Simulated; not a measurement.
# H₂O (triplet): PBE0, B3LYP, wB97M-V over a scan of the distance H1–H2 along a hydrogen transfer, cc-pVDZ, part 2 of 3

Gaussian basis; cc-pVDZ, all electrons in the functionals.

## (11) B3LYP, 0.693 Å

in.yaml reads:

```yaml
crystal:
  periodic: [false, false, false]
  atoms:
    - {symbol: H, position_ang: [0.000000, 0.000000, -0.886333]}
    - {symbol: H, position_ang: [0.000000, 0.000000, -0.193333]}
    - {symbol: O, position_ang: [0.000000, 0.000000, 1.079667]}
basis:
  gaussian: {orbitals: cc-pVDZ}
magnetization: {spin_polarized: true, initial_magnetization: 2}
hamiltonian: {xc: {name: B3LYP}}
```

Launch:

```sh
> dft run in.yaml --threads 1 --pin off --events-out ev --progress --plain --max-ram 3968MiB --backend cpu
```

Log, shortened:

```text
Functional definition: B3LYP
  name "B3LYP"
  cite "Stephens, Devlin, Chabalowski & Frisch, J. Phys. Chem. 98, 11623 (1994) doi:10.1021/j100096a001"
  cite "Becke, Phys. Rev. A 38, 3098 (1988) doi:10.1103/PhysRevA.38.3098"
  cite "Lee, Yang & Parr, Phys. Rev. B 37, 785 (1988) doi:10.1103/PhysRevB.37.785"
  cite "Vosko, Wilk & Nusair, Can. J. Phys. 58, 1200 (1980) doi:10.1139/p80-159"
[...]
213 factors; integrals over basis functions are off by at most 9.2e-4 eV
[...]
mean field -2073.98040181 eV, -76.2173739720 hartree, gradient 5.8e-5 eV, S^2 2.006105; 1 other end points of the search recorded, 0 dependent functions left out
reference -2073.98051464 eV, -76.2173781185 hartree; 6, 4 occupied and 18, 20 virtual orbitals, 213 factors
Total energy: -2073.98051464 eV, -76.2173781185 hartree
```

Wall time 0.3 s (1 thread of AMD EPYC 7R13, shared host).

From the report: ⟨S²⟩ of the determinant 2.006 (pure triplet: 2.00).

## (12) B3LYP, 0.745 Å

in.yaml reads:

```yaml
crystal:
  periodic: [false, false, false]
  atoms:
    - {symbol: H, position_ang: [0.000000, 0.000000, -0.903667]}
    - {symbol: H, position_ang: [0.000000, 0.000000, -0.158667]}
    - {symbol: O, position_ang: [0.000000, 0.000000, 1.062333]}
basis:
  gaussian: {orbitals: cc-pVDZ}
magnetization: {spin_polarized: true, initial_magnetization: 2}
hamiltonian: {xc: {name: B3LYP}}
```

Launched as before.

Log, shortened:

```text
Functional definition: B3LYP
  name "B3LYP"
  cite "Stephens, Devlin, Chabalowski & Frisch, J. Phys. Chem. 98, 11623 (1994) doi:10.1021/j100096a001"
  cite "Becke, Phys. Rev. A 38, 3098 (1988) doi:10.1103/PhysRevA.38.3098"
  cite "Lee, Yang & Parr, Phys. Rev. B 37, 785 (1988) doi:10.1103/PhysRevB.37.785"
  cite "Vosko, Wilk & Nusair, Can. J. Phys. 58, 1200 (1980) doi:10.1139/p80-159"
[...]
213 factors; integrals over basis functions are off by at most 9.6e-4 eV
[...]
mean field -2074.11502778 eV, -76.2223213851 hartree, gradient 6.3e-5 eV, S^2 2.007134; 1 other end points of the search recorded, 0 dependent functions left out
reference -2074.11514388 eV, -76.2223256520 hartree; 6, 4 occupied and 18, 20 virtual orbitals, 213 factors
Total energy: -2074.11514388 eV, -76.2223256520 hartree
```

It took 0.27 s on 1 thread of AMD EPYC 7R13, shared host.

From the report: ⟨S²⟩ of the determinant 2.007 (pure triplet: 2.00).

## (13) B3LYP, 0.778 Å

in.yaml reads:

```yaml
crystal:
  periodic: [false, false, false]
  atoms:
    - {symbol: H, position_ang: [0.000000, 0.000000, -0.914667]}
    - {symbol: H, position_ang: [0.000000, 0.000000, -0.136667]}
    - {symbol: O, position_ang: [0.000000, 0.000000, 1.051333]}
basis:
  gaussian: {orbitals: cc-pVDZ}
magnetization: {spin_polarized: true, initial_magnetization: 2}
hamiltonian: {xc: {name: B3LYP}}
```

Launched as before.

Log, shortened:

```text
Functional definition: B3LYP
  name "B3LYP"
  cite "Stephens, Devlin, Chabalowski & Frisch, J. Phys. Chem. 98, 11623 (1994) doi:10.1021/j100096a001"
  cite "Becke, Phys. Rev. A 38, 3098 (1988) doi:10.1103/PhysRevA.38.3098"
  cite "Lee, Yang & Parr, Phys. Rev. B 37, 785 (1988) doi:10.1103/PhysRevB.37.785"
  cite "Vosko, Wilk & Nusair, Can. J. Phys. 58, 1200 (1980) doi:10.1139/p80-159"
[...]
213 factors; integrals over basis functions are off by at most 9.8e-4 eV
[...]
mean field -2074.16273178 eV, -76.2240744748 hartree, gradient 6.0e-5 eV, S^2 2.007649; 1 other end points of the search recorded, 0 dependent functions left out
reference -2074.16285019 eV, -76.2240788265 hartree; 6, 4 occupied and 18, 20 virtual orbitals, 213 factors
Total energy: -2074.16285019 eV, -76.2240788265 hartree
```

It took 0.27 s on 1 thread of AMD EPYC 7R13, shared host.

From the report: ⟨S²⟩ of the determinant 2.008 (pure triplet: 2.00).

From 0.745 Å: -0.048 eV.

## (14) B3LYP, 0.811 Å

in.yaml reads:

```yaml
crystal:
  periodic: [false, false, false]
  atoms:
    - {symbol: H, position_ang: [0.000000, 0.000000, -0.925667]}
    - {symbol: H, position_ang: [0.000000, 0.000000, -0.114667]}
    - {symbol: O, position_ang: [0.000000, 0.000000, 1.040333]}
basis:
  gaussian: {orbitals: cc-pVDZ}
magnetization: {spin_polarized: true, initial_magnetization: 2}
hamiltonian: {xc: {name: B3LYP}}
```

Launched as before.

Log, shortened:

```text
Functional definition: B3LYP
  name "B3LYP"
  cite "Stephens, Devlin, Chabalowski & Frisch, J. Phys. Chem. 98, 11623 (1994) doi:10.1021/j100096a001"
  cite "Becke, Phys. Rev. A 38, 3098 (1988) doi:10.1103/PhysRevA.38.3098"
  cite "Lee, Yang & Parr, Phys. Rev. B 37, 785 (1988) doi:10.1103/PhysRevB.37.785"
  cite "Vosko, Wilk & Nusair, Can. J. Phys. 58, 1200 (1980) doi:10.1139/p80-159"
[...]
213 factors; integrals over basis functions are off by at most 1.0e-3 eV
[...]
mean field -2074.19145671 eV, -76.2251300966 hartree, gradient 5.1e-5 eV, S^2 2.007961; 1 other end points of the search recorded, 0 dependent functions left out
reference -2074.19157749 eV, -76.2251345353 hartree; 6, 4 occupied and 18, 20 virtual orbitals, 213 factors
Total energy: -2074.19157749 eV, -76.2251345353 hartree
```

Run time: 0.27 s. Hardware: 1 thread of AMD EPYC 7R13, shared host.

From the report: ⟨S²⟩ of the determinant 2.008 (pure triplet: 2.00).

From 0.745 Å: -0.076 eV.

## (15) B3LYP, 0.844 Å

in.yaml reads:

```yaml
crystal:
  periodic: [false, false, false]
  atoms:
    - {symbol: H, position_ang: [0.000000, 0.000000, -0.936667]}
    - {symbol: H, position_ang: [0.000000, 0.000000, -0.092667]}
    - {symbol: O, position_ang: [0.000000, 0.000000, 1.029333]}
basis:
  gaussian: {orbitals: cc-pVDZ}
magnetization: {spin_polarized: true, initial_magnetization: 2}
hamiltonian: {xc: {name: B3LYP}}
```

The command is unchanged.

Log, shortened:

```text
Functional definition: B3LYP
  name "B3LYP"
  cite "Stephens, Devlin, Chabalowski & Frisch, J. Phys. Chem. 98, 11623 (1994) doi:10.1021/j100096a001"
  cite "Becke, Phys. Rev. A 38, 3098 (1988) doi:10.1103/PhysRevA.38.3098"
  cite "Lee, Yang & Parr, Phys. Rev. B 37, 785 (1988) doi:10.1103/PhysRevB.37.785"
  cite "Vosko, Wilk & Nusair, Can. J. Phys. 58, 1200 (1980) doi:10.1139/p80-159"
[...]
213 factors; integrals over basis functions are off by at most 1.1e-3 eV
[...]
mean field -2074.20667382 eV, -76.2256893151 hartree, gradient 3.8e-5 eV, S^2 2.008014; 0 other end points of the search recorded, 0 dependent functions left out
reference -2074.20679692 eV, -76.2256938388 hartree; 6, 4 occupied and 18, 20 virtual orbitals, 213 factors
Total energy: -2074.20679692 eV, -76.2256938388 hartree
```

Run time: 0.25 s. Hardware: 1 thread of AMD EPYC 7R13, shared host.

From the report: ⟨S²⟩ of the determinant 2.008 (pure triplet: 2.00).

From 0.745 Å: -0.092 eV.

## (16) B3LYP, 0.877 Å

in.yaml reads:

```yaml
crystal:
  periodic: [false, false, false]
  atoms:
    - {symbol: H, position_ang: [0.000000, 0.000000, -0.947667]}
    - {symbol: H, position_ang: [0.000000, 0.000000, -0.070667]}
    - {symbol: O, position_ang: [0.000000, 0.000000, 1.018333]}
basis:
  gaussian: {orbitals: cc-pVDZ}
magnetization: {spin_polarized: true, initial_magnetization: 2}
hamiltonian: {xc: {name: B3LYP}}
```

Launched as before.

Log, shortened:

```text
Functional definition: B3LYP
  name "B3LYP"
  cite "Stephens, Devlin, Chabalowski & Frisch, J. Phys. Chem. 98, 11623 (1994) doi:10.1021/j100096a001"
  cite "Becke, Phys. Rev. A 38, 3098 (1988) doi:10.1103/PhysRevA.38.3098"
  cite "Lee, Yang & Parr, Phys. Rev. B 37, 785 (1988) doi:10.1103/PhysRevB.37.785"
  cite "Vosko, Wilk & Nusair, Can. J. Phys. 58, 1200 (1980) doi:10.1139/p80-159"
[...]
213 factors; integrals over basis functions are off by at most 1.2e-3 eV
[...]
mean field -2074.21095266 eV, -76.2258465595 hartree, gradient 2.8e-5 eV, S^2 2.007790; 0 other end points of the search recorded, 0 dependent functions left out
reference -2074.21107790 eV, -76.2258511622 hartree; 6, 4 occupied and 18, 20 virtual orbitals, 213 factors
Total energy: -2074.21107790 eV, -76.2258511622 hartree
```

Run time: 0.24 s. Hardware: 1 thread of AMD EPYC 7R13, shared host.

From the report: ⟨S²⟩ of the determinant 2.008 (pure triplet: 2.00).

From 0.745 Å: -0.096 eV.

## (17) B3LYP, 0.910 Å

in.yaml reads:

```yaml
crystal:
  periodic: [false, false, false]
  atoms:
    - {symbol: H, position_ang: [0.000000, 0.000000, -0.958667]}
    - {symbol: H, position_ang: [0.000000, 0.000000, -0.048667]}
    - {symbol: O, position_ang: [0.000000, 0.000000, 1.007333]}
basis:
  gaussian: {orbitals: cc-pVDZ}
magnetization: {spin_polarized: true, initial_magnetization: 2}
hamiltonian: {xc: {name: B3LYP}}
```

Launched as before.

Log, shortened:

```text
Functional definition: B3LYP
  name "B3LYP"
  cite "Stephens, Devlin, Chabalowski & Frisch, J. Phys. Chem. 98, 11623 (1994) doi:10.1021/j100096a001"
  cite "Becke, Phys. Rev. A 38, 3098 (1988) doi:10.1103/PhysRevA.38.3098"
  cite "Lee, Yang & Parr, Phys. Rev. B 37, 785 (1988) doi:10.1103/PhysRevB.37.785"
  cite "Vosko, Wilk & Nusair, Can. J. Phys. 58, 1200 (1980) doi:10.1139/p80-159"
[...]
213 factors; integrals over basis functions are off by at most 1.3e-3 eV
[...]
mean field -2074.20383840 eV, -76.2255851155 hartree, gradient 2.3e-5 eV, S^2 2.007320; 0 other end points of the search recorded, 0 dependent functions left out
reference -2074.20396555 eV, -76.2255897880 hartree; 6, 4 occupied and 18, 20 virtual orbitals, 213 factors
Total energy: -2074.20396555 eV, -76.2255897880 hartree
```

Run time: 0.24 s. Hardware: 1 thread of AMD EPYC 7R13, shared host.

From the report: ⟨S²⟩ of the determinant 2.007 (pure triplet: 2.00).

From 0.745 Å: -0.089 eV.

## (18) B3LYP, 0.943 Å

in.yaml reads:

```yaml
crystal:
  periodic: [false, false, false]
  atoms:
    - {symbol: H, position_ang: [0.000000, 0.000000, -0.969667]}
    - {symbol: H, position_ang: [0.000000, 0.000000, -0.026667]}
    - {symbol: O, position_ang: [0.000000, 0.000000, 0.996333]}
basis:
  gaussian: {orbitals: cc-pVDZ}
magnetization: {spin_polarized: true, initial_magnetization: 2}
hamiltonian: {xc: {name: B3LYP}}
```

Same command.

Log, shortened:

```text
Functional definition: B3LYP
  name "B3LYP"
  cite "Stephens, Devlin, Chabalowski & Frisch, J. Phys. Chem. 98, 11623 (1994) doi:10.1021/j100096a001"
  cite "Becke, Phys. Rev. A 38, 3098 (1988) doi:10.1103/PhysRevA.38.3098"
  cite "Lee, Yang & Parr, Phys. Rev. B 37, 785 (1988) doi:10.1103/PhysRevB.37.785"
  cite "Vosko, Wilk & Nusair, Can. J. Phys. 58, 1200 (1980) doi:10.1139/p80-159"
[...]
213 factors; integrals over basis functions are off by at most 1.3e-3 eV
[...]
mean field -2074.18176664 eV, -76.2247739930 hartree, gradient 1.8e-5 eV, S^2 2.006675; 0 other end points of the search recorded, 0 dependent functions left out
reference -2074.18189539 eV, -76.2247787245 hartree; 6, 4 occupied and 18, 20 virtual orbitals, 213 factors
Total energy: -2074.18189539 eV, -76.2247787245 hartree
```

Run time: 0.27 s. Hardware: 1 thread of AMD EPYC 7R13, shared host.

From the report: ⟨S²⟩ of the determinant 2.007 (pure triplet: 2.00).

From 0.745 Å: -0.067 eV.

## (19) B3LYP, 0.976 Å

in.yaml reads:

```yaml
crystal:
  periodic: [false, false, false]
  atoms:
    - {symbol: H, position_ang: [0.000000, 0.000000, -0.980667]}
    - {symbol: H, position_ang: [0.000000, 0.000000, -0.004667]}
    - {symbol: O, position_ang: [0.000000, 0.000000, 0.985333]}
basis:
  gaussian: {orbitals: cc-pVDZ}
magnetization: {spin_polarized: true, initial_magnetization: 2}
hamiltonian: {xc: {name: B3LYP}}
```

Same command.

Log, shortened:

```text
Functional definition: B3LYP
  name "B3LYP"
  cite "Stephens, Devlin, Chabalowski & Frisch, J. Phys. Chem. 98, 11623 (1994) doi:10.1021/j100096a001"
  cite "Becke, Phys. Rev. A 38, 3098 (1988) doi:10.1103/PhysRevA.38.3098"
  cite "Lee, Yang & Parr, Phys. Rev. B 37, 785 (1988) doi:10.1103/PhysRevB.37.785"
  cite "Vosko, Wilk & Nusair, Can. J. Phys. 58, 1200 (1980) doi:10.1139/p80-159"
[...]
213 factors; integrals over basis functions are off by at most 1.4e-3 eV
[...]
mean field -2074.13803478 eV, -76.2231668769 hartree, gradient 1.4e-5 eV, S^2 2.005939; 0 other end points of the search recorded, 0 dependent functions left out
reference -2074.13816482 eV, -76.2231716558 hartree; 6, 4 occupied and 18, 20 virtual orbitals, 213 factors
Total energy: -2074.13816482 eV, -76.2231716558 hartree
```

It took 0.24 s on 1 thread of AMD EPYC 7R13, shared host.

From the report: ⟨S²⟩ of the determinant 2.006 (pure triplet: 2.00).

From 0.745 Å: -0.023 eV.

## (20) wB97M-V, 0.693 Å

in.yaml reads:

```yaml
crystal:
  periodic: [false, false, false]
  atoms:
    - {symbol: H, position_ang: [0.000000, 0.000000, -0.886333]}
    - {symbol: H, position_ang: [0.000000, 0.000000, -0.193333]}
    - {symbol: O, position_ang: [0.000000, 0.000000, 1.079667]}
basis:
  gaussian: {orbitals: cc-pVDZ}
magnetization: {spin_polarized: true, initial_magnetization: 2}
hamiltonian: {xc: {name: wB97M-V}}
output: {orbitals: {seedname: orbitals}}
```

Launched as before.

Log, shortened:

```text
Functional definition: wB97M-V
  name "wB97M-V"
  cite "Mardirossian & Head-Gordon, J. Chem. Phys. 144, 214110 (2016) doi:10.1063/1.4952647"
  cite "Becke, J. Chem. Phys. 107, 8554 (1997) doi:10.1063/1.475007"
  cite "Vydrov & Van Voorhis, J. Chem. Phys. 133, 244103 (2010) doi:10.1063/1.3521275"
  # Of w^i u^j: cxij and so on, Table III.
[...]
  gx(w, u) = 1 - cx + cx01*u + cx10*w
[...]
213 factors; integrals over basis functions are off by at most 9.2e-4 eV
65 factors; integrals over basis functions are off by at most 6.8e-5 eV
[...]
mean field -2072.83492489 eV, -76.1752784716 hartree, gradient 4.1e-5 eV, S^2 2.005883; 1 other end points of the search recorded, 0 dependent functions left out
reference -2072.83494278 eV, -76.1752791293 hartree; 6, 4 occupied and 18, 20 virtual orbitals, 213 factors
Total energy: -2072.83494278 eV, -76.1752791293 hartree
```

Run time: 0.73 s. Hardware: 1 thread of AMD EPYC 7R13, shared host.

From the report: ⟨S²⟩ of the determinant 2.006 (pure triplet: 2.00).

## (21) wB97M-V, 0.745 Å

in.yaml reads:

```yaml
crystal:
  periodic: [false, false, false]
  atoms:
    - {symbol: H, position_ang: [0.000000, 0.000000, -0.903667]}
    - {symbol: H, position_ang: [0.000000, 0.000000, -0.158667]}
    - {symbol: O, position_ang: [0.000000, 0.000000, 1.062333]}
basis:
  gaussian: {orbitals: cc-pVDZ}
magnetization: {spin_polarized: true, initial_magnetization: 2}
hamiltonian: {xc: {name: wB97M-V}}
output: {orbitals: {seedname: orbitals}}
```

The command is unchanged.

Log, shortened:

```text
Functional definition: wB97M-V
  name "wB97M-V"
  cite "Mardirossian & Head-Gordon, J. Chem. Phys. 144, 214110 (2016) doi:10.1063/1.4952647"
  cite "Becke, J. Chem. Phys. 107, 8554 (1997) doi:10.1063/1.475007"
  cite "Vydrov & Van Voorhis, J. Chem. Phys. 133, 244103 (2010) doi:10.1063/1.3521275"
  # Of w^i u^j: cxij and so on, Table III.
[...]
  gx(w, u) = 1 - cx + cx01*u + cx10*w
[...]
213 factors; integrals over basis functions are off by at most 9.6e-4 eV
65 factors; integrals over basis functions are off by at most 6.8e-5 eV
[...]
mean field -2072.95685420 eV, -76.1797592911 hartree, gradient 4.9e-5 eV, S^2 2.006921; 1 other end points of the search recorded, 0 dependent functions left out
reference -2072.95687217 eV, -76.1797599516 hartree; 6, 4 occupied and 18, 20 virtual orbitals, 213 factors
Total energy: -2072.95687217 eV, -76.1797599516 hartree
```

Wall time 0.8 s (1 thread of AMD EPYC 7R13, shared host).

From the report: ⟨S²⟩ of the determinant 2.007 (pure triplet: 2.00).

[end of part 2 of 3]
